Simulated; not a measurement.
# C₂H₃NS: one molecule under many settings

Aim: run C₂H₃NS under a spread of inputs, and see what each costs and gives.

Program: an electronic-structure code, Gaussian basis. Level of theory: the settings change from run to run. These are calculated values, not measurements.

## (1) The relaxed structure

An earlier PBE0-D4 in a triple-zeta def2 set relaxation fixed the geometry.

SMILES `NC1=CS1`, 7 atoms, charge 0, spin multiplicity 1.

Atoms are counted from 1 here; the program's logs count them from 0.

Bond lengths: N1–C2 1.342 Å, N1–H5 1.006 Å, N1–H6 1.007 Å, C2–C3 1.284 Å, C2–S4 1.791 Å, C3–S4 1.865 Å, C3–H7 1.071 Å. Angles: C2–N1–H5 116.4°, C2–N1–H6 117.1°, H5–N1–H6 115.4°, N1–C2–C3 152.3°, N1–C2–S4 134.9°, C3–C2–S4 72.6°, C2–C3–S4 66.4°, C2–C3–H7 155.4°, S4–C3–H7 138.0°, C2–S4–C3 41.1°.

## (2) MP2/aug-pcseg-2

This run has atoms shaken by 0.08 Å, relativity set to scalar.

in.yaml

```yaml
crystal:
  periodic: [false, false, false]
  atoms:
    - {symbol: N, position_ang: [-0.476932, 0.995206, -0.269998]}
    - {symbol: C, position_ang: [0.040318, -0.192858, 0.108463]}
    - {symbol: C, position_ang: [0.898419, -0.785365, 0.631298]}
    - {symbol: S, position_ang: [-0.275004, -1.823038, -0.846899]}
    - {symbol: H, position_ang: [-1.451776, 1.233915, -0.843839]}
    - {symbol: H, position_ang: [-0.317986, 1.879380, 0.312709]}
    - {symbol: H, position_ang: [1.696679, -1.152849, 1.266343]}
basis:
  gaussian: {orbitals: aug-pcseg-2}
hamiltonian: {xc: {name: HF}, pseudopotentials: {relativity: scalar}}
correlation: {method: mp2}
```

The run is started by

```sh
> dft run in.yaml --threads 2 --pin off --events-out ev --progress --plain --max-ram 4352MiB
```

The log of the run:

```text
Functional definition: HF
  name "HF"
  cite "Fock, Z. Phys. 61, 126 (1930) doi:10.1007/BF01340294"
  parent pbe
  exchange = exact_x
  correlation = 0
1590 factors; integrals over basis functions are off by at most 5.5e-4 eV
mean field evaluation 1: about -14429.6296 eV, gradient 3.1e1 eV
mean field evaluation 2: about -14429.8977 eV, gradient 3.1e1 eV
mean field evaluation 4: about -14432.4359 eV, gradient 4.4e0 eV
mean field evaluation 8: about -14432.5092 eV, gradient 2.1e-1 eV
mean field -14432.50991779 eV, -530.3849567720 hartree, gradient 2.1e-6 eV, S^2 0.000000; 0 other end points of the search recorded, 0 dependent functions left out
8 core orbitals not correlated: weight in the atoms' cores, before any rotation towards them, 1.000 or more for the frozen orbitals, at most 0.000 for the correlated occupied ones
reference -14432.50991779 eV, -530.3849567720 hartree; 11, 11 occupied and 238, 238 virtual orbitals, 1590 factors
second order -18.81593672 eV of doubles, -0.00000000 eV of singles
Total energy: -14451.32585451 eV, -531.0764296928 hartree
Relativity: scalar
```

Run time: 9 s. Hardware: 2 threads of Arm Neoverse V1, shared host; peak memory 0.74 GiB.

## (3) CAM-B3LYP/def2-SVPD

Set apart from the defaults: charge +1, multiplicity 2, restricted open-shell orbitals, D3(BJ) with three-body dispersion, the search for lower states set to full.

in.yaml

```yaml
crystal:
  periodic: [false, false, false]
  atoms:
    - {symbol: N, position_ang: [-0.496633, 1.059752, -0.387889]}
    - {symbol: C, position_ang: [0.023520, -0.143192, -0.097804]}
    - {symbol: C, position_ang: [0.821821, -0.910041, 0.552770]}
    - {symbol: S, position_ang: [-0.114031, -1.783175, -0.803962]}
    - {symbol: H, position_ang: [-1.376606, 1.060679, -0.875141]}
    - {symbol: H, position_ang: [-0.383762, 1.786928, 0.300176]}
    - {symbol: H, position_ang: [1.586992, -1.139147, 1.266147]}
basis:
  gaussian: {orbitals: def2-SVPD}
total_charge: 1
magnetization: {spin_polarized: false, initial_magnetization: 1}
hamiltonian: {xc: {name: CAM-B3LYP}, dispersion: d3bjatm}
scf: {lower_state_search: full}
```

The command is unchanged.

The log of the run:

```text
Functional definition: CAM-B3LYP
  name "CAM-B3LYP"
  cite "Yanai, Tew & Handy, Chem. Phys. Lett. 393, 51 (2004) doi:10.1016/j.cplett.2004.06.011"
  cite "Iikura, Tsuneda, Yanai & Hirao, J. Chem. Phys. 115, 3540 (2001) doi:10.1063/1.1383587"
  cite "Becke, Phys. Rev. A 38, 3098 (1988) doi:10.1103/PhysRevA.38.3098"
  cite "Lee, Yang & Parr, Phys. Rev. B 37, 785 (1988) doi:10.1103/PhysRevB.37.785"
  cite "Vosko, Wilk & Nusair, Can. J. Phys. 58, 1200 (1980) doi:10.1139/p80-159"
  parameter alpha = 0.19
  parameter beta = 0.46
  parameter omega = 0.33/bohr
  parameter ac = 0.81
  # Exact exchange under (alpha + beta erf(omega r))/r, Becke's under what is left of 1/r.
  exchange = (1 - alpha - beta)*b88_x + beta*b88_x_sr(omega) + alpha*exact_x + beta*exact_x_lr(omega)
  correlation = (1 - ac)*vwn5_c + ac*lyp_c
980 factors; their error is unknown
366 factors; integrals over basis functions are off by at most 2.4e-5 eV
mean field evaluation 1: about -14421.8572 eV, gradient 6.2e1 eV
mean field evaluation 2: about -14408.6391 eV, gradient 8.7e1 eV
mean field evaluation 4: about -14430.6029 eV, gradient 2.9e0 eV
mean field evaluation 8: about -14430.6426 eV, gradient 2.7e-1 eV
mean field evaluation 16: about -14430.6828 eV, gradient 1.1e-3 eV
mean field evaluation 32: about -14222.3024 eV, gradient 1.9e2 eV
mean field evaluation 64: about -14377.7672 eV, gradient 1.4e2 eV
mean field evaluation 96: about -14430.6828 eV, gradient 1.2e-3 eV
mean field evaluation 128: about -14430.6422 eV, gradient 1.2e-1 eV
mean field -14430.68283409 eV, -530.3178126848 hartree, gradient 1.4e-5 eV, S^2 0.750000; 6 other end points of the search recorded, 0 dependent functions left out
reference -14430.68296116 eV, -530.3178173543 hartree; 19, 18 occupied and 92, 93 virtual orbitals, 980 factors
Total energy: -14430.79292843 eV, -530.3218585771 hartree
```

It took 11 s on 2 threads of Arm Neoverse V1, shared host; peak memory 0.33 GiB.

## (4) SVWN5/def2-SVPD

Set apart from the defaults: a grid of angular degree 47, high accuracy.

Edit in.yaml of step 3 so:

```diff
@@ -11,6 +11,4 @@
 basis:
-  gaussian: {orbitals: def2-SVPD}
-total_charge: 1
-magnetization: {spin_polarized: false, initial_magnetization: 1}
-hamiltonian: {xc: {name: CAM-B3LYP}, dispersion: d3bjatm}
-scf: {lower_state_search: full}
+  gaussian: {orbitals: def2-SVPD, final_grid: {core_spheres: 20, valence_spheres: 16, degree: 47}}
+hamiltonian: {xc: {name: SVWN5}}
+accuracy: high
```

Same command.

The log of the run:

```text
Functional definition: SVWN5
  name "SVWN5"
  cite "Dirac, Proc. Camb. Phil. Soc. 26, 376 (1930) doi:10.1017/S0305004100016108"
  cite "Slater, Phys. Rev. 81, 385 (1951) doi:10.1103/PhysRev.81.385"
  cite "Vosko, Wilk & Nusair, Can. J. Phys. 58, 1200 (1980) doi:10.1139/p80-159"
  exchange = slater_x
  correlation = vwn5_c
2211 factors; integrals over basis functions are off by at most 3.3e-9 eV
mean field evaluation 1: about -14361.9545 eV, gradient 6.4e1 eV
mean field evaluation 2: about -14337.1393 eV, gradient 1.1e2 eV
mean field evaluation 4: about -14371.2196 eV, gradient 1.1e1 eV
mean field evaluation 8: about -14371.5277 eV, gradient 1.5e-1 eV
mean field evaluation 16: about -14371.5255 eV, gradient 2.3e-5 eV
mean field -14371.52553393 eV, -528.1438220020 hartree, gradient 1.6e-8 eV, S^2 0.000000; 0 other end points of the search recorded, 0 dependent functions left out
reference -14371.52553785 eV, -528.1438221460 hartree; 19, 19 occupied and 92, 92 virtual orbitals, 2211 factors
Total energy: -14371.52553785 eV, -528.1438221460 hartree
```

It took 2.7 s on 2 threads of Arm Neoverse V1, shared host; peak memory 0.29 GiB.

## (5) SVWN5/aug-cc-pVDZ

Options: the search for lower states set to light.

Edit in.yaml of step 4 so:

```diff
@@ -11,4 +11,4 @@
 basis:
-  gaussian: {orbitals: def2-SVPD, final_grid: {core_spheres: 20, valence_spheres: 16, degree: 47}}
+  gaussian: {orbitals: aug-cc-pVDZ}
 hamiltonian: {xc: {name: SVWN5}}
-accuracy: high
+scf: {lower_state_search: light}
```

The command is unchanged.

The log of the run:

```text
Functional definition: SVWN5
  name "SVWN5"
  cite "Dirac, Proc. Camb. Phil. Soc. 26, 376 (1930) doi:10.1017/S0305004100016108"
  cite "Slater, Phys. Rev. 81, 385 (1951) doi:10.1103/PhysRev.81.385"
  cite "Vosko, Wilk & Nusair, Can. J. Phys. 58, 1200 (1980) doi:10.1139/p80-159"
  exchange = slater_x
  correlation = vwn5_c
1214 factors; their error is unknown
mean field evaluation 1: about -14361.5937 eV, gradient 8.1e1 eV
mean field evaluation 2: about -14274.1949 eV, gradient 1.7e2 eV
mean field evaluation 4: about -14376.1952 eV, gradient 2.3e1 eV
mean field evaluation 8: about -14377.5421 eV, gradient 3.1e-1 eV
mean field evaluation 16: about -14377.5114 eV, gradient 1.0e-4 eV
mean field -14377.51139112 eV, -528.3637981964 hartree, gradient 4.1e-5 eV, S^2 0.000000; 0 other end points of the search recorded, 0 dependent functions left out
reference -14377.51145358 eV, -528.3638004916 hartree; 19, 19 occupied and 104, 104 virtual orbitals, 1214 factors
Total energy: -14377.51145358 eV, -528.3638004916 hartree
```

It took 1 s on 2 threads of Arm Neoverse V1, shared host.

## (6) wB97X/def2-mTZVPP

Set apart from the defaults: finite nuclei.

Edit in.yaml of step 5 so:

```diff
@@ -11,4 +11,3 @@
 basis:
-  gaussian: {orbitals: aug-cc-pVDZ}
-hamiltonian: {xc: {name: SVWN5}}
-scf: {lower_state_search: light}
+  gaussian: {orbitals: def2-mTZVPP, nuclear_model: gaussian}
+hamiltonian: {xc: {name: wB97X}}
```

The command is unchanged.

The log of the run:

```text
Functional definition: wB97X
  name "wB97X"
  cite "Chai & Head-Gordon, J. Chem. Phys. 128, 084106 (2008) doi:10.1063/1.2834918"
  cite "Becke, J. Chem. Phys. 107, 8554 (1997) doi:10.1063/1.475007"
  parameter omega = 0.3/bohr
  parameter cx = 0.157706
  parameter cx1 = 0.726479
  parameter cx2 = 1.04760
  parameter cx3 = -5.70635
  parameter cx4 = 13.2794
  parameter css1 = -4.33879
  parameter css2 = 18.2308
  parameter css3 = -31.7430
  parameter css4 = 17.2901
  parameter cos1 = 2.37031
  parameter cos2 = -11.3995
  parameter cos3 = 6.58405
  parameter cos4 = -3.78132
  # The coefficients of nought are those of the uniform gas.
  exchange = spin_sum(e_x_unif_sr(omega)*poly(b97_u_x, 1 - cx, cx1, cx2, cx3, cx4)) + cx*exact_x_sr(omega)
      + exact_x_lr(omega)
  correlation = spin_sum(e_c_pw_same_spin*poly(b97_u_same, 1, css1, css2, css3, css4))
      + integral(e_c_pw_opposite_spin*poly(b97_u_opposite, 1, cos1, cos2, cos3, cos4))
947 factors; their error is unknown
227 factors; integrals over basis functions are off by at most 8.3e-6 eV
mean field evaluation 1: about -14443.1546 eV, gradient 3.5e1 eV
mean field evaluation 2: about -14444.4723 eV, gradient 2.5e1 eV
mean field evaluation 4: about -14445.7251 eV, gradient 1.0e0 eV
mean field evaluation 8: about -14445.7305 eV, gradient 4.1e-2 eV
mean field evaluation 16: about -14445.7648 eV, gradient 2.1e-4 eV
mean field -14445.76478844 eV, -530.8720642840 hartree, gradient 3.7e-5 eV, S^2 0.000000; 0 other end points of the search recorded, 0 dependent functions left out
reference -14445.76476502 eV, -530.8720634235 hartree; 19, 19 occupied and 85, 85 virtual orbitals, 947 factors
Total energy: -14445.76476502 eV, -530.8720634235 hartree
```

It took 3.5 s on 2 threads of Arm Neoverse V1, shared host.

## (7) BLYP/cc-pVTZ-DK

Set apart from the defaults: atoms shaken by 0.08 Å, high accuracy.

in.yaml

```yaml
crystal:
  periodic: [false, false, false]
  atoms:
    - {symbol: N, position_ang: [-0.543298, 1.081513, -0.274891]}
    - {symbol: C, position_ang: [0.021432, -0.278794, -0.046692]}
    - {symbol: C, position_ang: [0.769128, -0.864908, 0.700077]}
    - {symbol: S, position_ang: [-0.136279, -1.803175, -0.740041]}
    - {symbol: H, position_ang: [-1.355087, 1.036507, -0.693727]}
    - {symbol: H, position_ang: [-0.242524, 1.830597, 0.163684]}
    - {symbol: H, position_ang: [1.656500, -1.182643, 1.222565]}
basis:
  gaussian: {orbitals: cc-pVTZ-DK}
hamiltonian: {xc: {name: BLYP}}
accuracy: high
```

The command is unchanged.

The log of the run:

```text
Functional definition: BLYP
  name "BLYP"
  cite "Becke, Phys. Rev. A 38, 3098 (1988) doi:10.1103/PhysRevA.38.3098"
  cite "Lee, Yang & Parr, Phys. Rev. B 37, 785 (1988) doi:10.1103/PhysRevB.37.785"
  parameter beta = 0.0042
  parameter a = 0.04918
  parameter b = 0.132
  parameter c = 0.2533
  parameter d = 0.349
  exchange = b88_x(beta = beta)
  correlation = lyp_c(a = a, b = b, c = c, d = d)
2838 factors; integrals over basis functions are off by at most 3.3e-9 eV
mean field evaluation 1: about -14458.9344 eV, gradient 9.1e1 eV
mean field evaluation 2: about -14366.1923 eV, gradient 1.8e2 eV
mean field evaluation 4: about -14475.0162 eV, gradient 2.1e1 eV
mean field evaluation 8: about -14476.2402 eV, gradient 1.5e-1 eV
mean field evaluation 16: about -14476.2368 eV, gradient 3.3e-4 eV
mean field -14476.23683941 eV, -531.9918915025 hartree, gradient 1.6e-8 eV, S^2 0.000000; 0 other end points of the search recorded, 0 dependent functions left out
reference -14476.23688938 eV, -531.9918933389 hartree; 19, 19 occupied and 147, 147 virtual orbitals, 2838 factors
Total energy: -14476.23688938 eV, -531.9918933389 hartree
Relativity: scalar
```

Run time: 8.5 s. Hardware: 2 threads of Arm Neoverse V1, shared host; peak memory 0.59 GiB.

[end of part 1 of 2]
